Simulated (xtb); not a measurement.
Input for xtb: GFN2-xTB on CH4 (SMILES C), a point of a bond scan (R = 2.178 Å).

```
$ xtb mol.xyz --gfn 2 --sp --chrg 0 --uhf 0
5

C      0.00000000     0.00000000     0.00000000
H     -1.42004526    -0.54682738    -1.55878518
H      0.12630460     1.08176828     0.01282702
H     -0.37572555    -0.33314761     0.96653142
H      0.95944358    -0.47520698    -0.19996584
```

It printed:

```
[...]
           -------------------------------------------------
          |                Calculation Setup                |
           -------------------------------------------------



molecular fragmentation (1/2 indicates fragments):
12111
# atoms in fragment 1/2:     4     1
 fragment masses (1/2) :       15.03        1.01
CMA distance (Bohr)    :   4.255
constraining FC (au)   :  0.0500

           -------------------------------------------------
          |                 G F N 2 - x T B                 |
           -------------------------------------------------

        Reference                      10.1021/acs.jctc.8b01176
      * Hamiltonian:
        H0-scaling (s, p, d)           1.850000    2.230000    2.230000
        zeta-weighting                 0.500000
      * Dispersion:
        s8                             2.700000
        a1                             0.520000
        a2                             5.000000
        s9                             5.000000
      * Repulsion:
        kExp                           1.500000    1.000000
        rExp                           1.000000
      * Coulomb:
        alpha                          2.000000
        third order                    shell-resolved
        anisotropic                    true
        a3                             3.000000
        a5                             4.000000
        cn-shift                       1.200000
        cn-exp                         4.000000
        max-rad                        5.000000


          ...................................................
          :                      SETUP                      :
          :.................................................:
          :  # basis functions                   8          :
          :  # atomic orbitals                   8          :
          :  # shells                            6          :
          :  # electrons                         8          :
          :  max. iterations                   250          :
          :  Hamiltonian                  GFN2-xTB          :
          :  restarted?                      false          :
          :  GBSA solvation                  false          :
          :  PC potential                    false          :
          :  electronic temp.          300.0000000     K    :
          :  accuracy                    1.0000000          :
          :  -> integral cutoff          0.2500000E+02      :
          :  -> integral neglect         0.1000000E-07      :
          :  -> SCF convergence          0.1000000E-05 Eh   :
          :  -> wf. convergence          0.1000000E-03 e    :
          :  Broyden damping             0.4000000          :
          :  net charge                          0          :
          :  unpaired electrons                  0          :
          ...................................................

 iter      E             dE          RMSdq      gap      omega  full diag
   1     -3.9408793 -0.394088E+01  0.634E+00    3.02       0.0  T
   2     -3.8543639  0.865154E-01  0.672E+00    3.34       1.0  T
   3     -4.0702771 -0.215913E+00  0.169E+00    2.39       1.0  T
   4     -4.0745723 -0.429517E-02  0.612E-01    2.32       1.0  T
   5     -4.0738767  0.695584E-03  0.483E-01    2.29       1.0  T
   6     -4.0747225 -0.845779E-03  0.158E-01    2.28       1.0  T
   7     -4.0747037  0.187750E-04  0.160E-01    2.27       1.0  T
   8     -4.0747857 -0.820065E-04  0.688E-02    2.27       1.0  T
   9     -4.0748041 -0.184387E-04  0.364E-03    2.27      12.3  T
  10     -4.0748042 -0.308602E-07  0.147E-03    2.27      30.4  T
  11     -4.0748042 -0.500064E-08  0.324E-04    2.27     138.1  T
  12     -4.0748042 -0.261114E-09  0.354E-05    2.27    1264.6  T

   *** convergence criteria satisfied after 12 iterations ***

         #    Occupation            Energy/Eh            Energy/eV
      -------------------------------------------------------------
         1        2.0000           -0.5848269             -15.9139
         2        2.0000           -0.4785899             -13.0231
         3        2.0000           -0.4785899             -13.0231
         4        2.0000           -0.3977389             -10.8230 (HOMO)
         5                         -0.3141491              -8.5484 (LUMO)
         6                          0.1578960               4.2966
         7                          0.2053153               5.5869
         8                          0.2053153               5.5869
      -------------------------------------------------------------
                  HL-Gap            0.0835898 Eh            2.2746 eV
             Fermi-level           -0.3559440 Eh           -9.6857 eV

 SCC (total)                   0 d,  0 h,  0 min,  0.001 sec
 SCC setup                      ...        0 min,  0.000 sec (  5.146%)
 Dispersion                     ...        0 min,  0.000 sec (  2.084%)
 classical contributions        ...        0 min,  0.000 sec (  0.995%)
 integral evaluation            ...        0 min,  0.000 sec (  8.610%)
 iterations                     ...        0 min,  0.001 sec ( 65.970%)
 molecular gradient             ...        0 min,  0.000 sec ( 13.520%)
 printout                       ...        0 min,  0.000 sec (  3.099%)

         :::::::::::::::::::::::::::::::::::::::::::::::::::::
         ::                     SUMMARY                     ::
         :::::::::::::::::::::::::::::::::::::::::::::::::::::
         :: total energy              -4.023774437101 Eh    ::
         :: gradient norm              0.066819345546 Eh/a0 ::
         :: HOMO-LUMO gap              2.274595239471 eV    ::
         ::.................................................::
         :: SCC energy                -4.074804115621 Eh    ::
         :: -> isotropic ES            0.001375149523 Eh    ::
         :: -> anisotropic ES          0.002747761418 Eh    ::
         :: -> anisotropic XC          0.006034488167 Eh    ::
         :: -> dispersion             -0.000917103770 Eh    ::
         :: repulsion energy           0.051029678520 Eh    ::
         :: add. restraining           0.000000000000 Eh    ::
         :: total charge              -0.000000000000 e     ::
         :::::::::::::::::::::::::::::::::::::::::::::::::::::

           -------------------------------------------------
          |                Property Printout                |
           -------------------------------------------------

    * Orbital Energies and Occupations

         #    Occupation            Energy/Eh            Energy/eV
      -------------------------------------------------------------
         1        2.0000           -0.5848269             -15.9139
         2        2.0000           -0.4785899             -13.0231
         3        2.0000           -0.4785899             -13.0231
         4        2.0000           -0.3977389             -10.8230 (HOMO)
         5                         -0.3141491              -8.5484 (LUMO)
         6                          0.1578960               4.2966
         7                          0.2053153               5.5869
         8                          0.2053153               5.5869
      -------------------------------------------------------------
                  HL-Gap            0.0835898 Eh            2.2746 eV
             Fermi-level           -0.3559440 Eh           -9.6857 eV

     #   Z          covCN         q      C6AA      α(0)
     1   6 C        2.774    -0.093    30.324     9.019
     2   1 H        0.000    -0.068    11.399     6.174
     3   1 H        0.925     0.054     2.271     2.357
     4   1 H        0.925     0.054     2.271     2.357
     5   1 H        0.925     0.054     2.271     2.357

 Mol. C6AA /au·bohr⁶  :        178.785753
Note: The following floating-point exceptions are signalling: IEEE_DENORMAL
normal termination of xtb
 Mol. C8AA /au·bohr⁸  :       3243.030719
 Mol. α(0) /au        :         22.263077


Wiberg/Mayer (AO) data.
largest (>0.10) Wiberg bond orders for each atom

 ---------------------------------------------------------------------------
     #   Z sym  total        # sym  WBO       # sym  WBO       # sym  WBO
 ---------------------------------------------------------------------------
     1   6 C    3.959 --     4 H    0.993     3 H    0.993     5 H    0.993
                             2 H    0.982
     2   1 H    0.995 --     1 C    0.982
     3   1 H    0.997 --     1 C    0.993
     4   1 H    0.997 --     1 C    0.993
     5   1 H    0.997 --     1 C    0.993
 ---------------------------------------------------------------------------

Topologies differ in total number of bonds
Writing topology from bond orders to xtbtopo.mol

molecular dipole:
                 x           y           z       tot (Debye)
 q only:        0.256       0.099       0.281
   full:        0.273       0.105       0.300       1.066
molecular quadrupole (traceless):
                xx          xy          yy          xz          yz          zz
 q only:       -0.191      -0.341       0.563      -0.972      -0.374      -0.372
  q+dip:       -0.033      -0.058       0.097      -0.167      -0.064      -0.064
   full:       -0.087      -0.155       0.256      -0.442      -0.170      -0.169


           -------------------------------------------------
          | TOTAL ENERGY               -4.023774437101 Eh   |
          | GRADIENT NORM               0.066819345546 Eh/α |
          | HOMO-LUMO GAP               2.274595239471 eV   |
           -------------------------------------------------

------------------------------------------------------------------------
------------------------------------------------------------------------
 total:
 SCF:
```

The run finished.

Cost: very roughly 0.020 core-seconds.
